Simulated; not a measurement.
According to r²SCAN+D4 in a plane-wave PAW code, Te in the trigonal Se type structure (P3_121) relaxes to a = 4.517 Å, c = 5.923 Å.

It is gapped at this level: 0.41 eV (indirect). The valence maximum lies on the H–K line, 6 % of the way from H and the conduction minimum at H (2 equivalent valleys). The screened hybrid HSE06 puts the gap at 0.69 eV. Gap from r²SCAN+D4 with spin–orbit coupling: 0.22 eV. Electrons at the band edge weigh 0.079 mₑ (isotropic). The hole mass is 0.12, 0.21, 0.21 mₑ (principal values).

An equation-of-state fit gives a bulk modulus of 17.2 GPa. The relaxed-ion elastic constants in GPa are C11 = 27.5, C12 = 6.8, C13 = 20.3, C14 = 10.7, C33 = 67.2, C44 = 29.2. The elastic constants imply a Debye temperature near 154 K. The phonon dispersion is stable (no imaginary branch). The highest mode at Γ lies at 140 cm⁻¹.

Measured, for comparison: gap (eV) 0.33 [compiled measured gap; temperature not stated; as given in Manish Kothakonda, Aaron D. Kaplan, Eric B. Isaacs et al., ACS Materials Au (2022), arXiv:2208.02841] against 0.41 (0.22 with spin–orbit coupling); HSE06 0.69; V (Å³/atom) 33.30 [static lattice; 0 K; as given in K. Lejaeghere, V. Van Speybroeck, G. Van Oost et al., Critical reviews in solid state and materials sciences (2013), arXiv:1204.2733] against 34.90; B₀ (GPa) 19.0 [temperature not stated; as given in Seho Yi, Zhili Zhu, Xiaolin Cai et al., Inorganic Chemistry (2018), arXiv:1712.00894] against 17.2. The calculation is for a static lattice.

Symmetry was held in the r²SCAN+D4 relaxation. Spin–orbit coupling is left out wherever it is not named.

Potentials: the later of the program's two PAW sets.
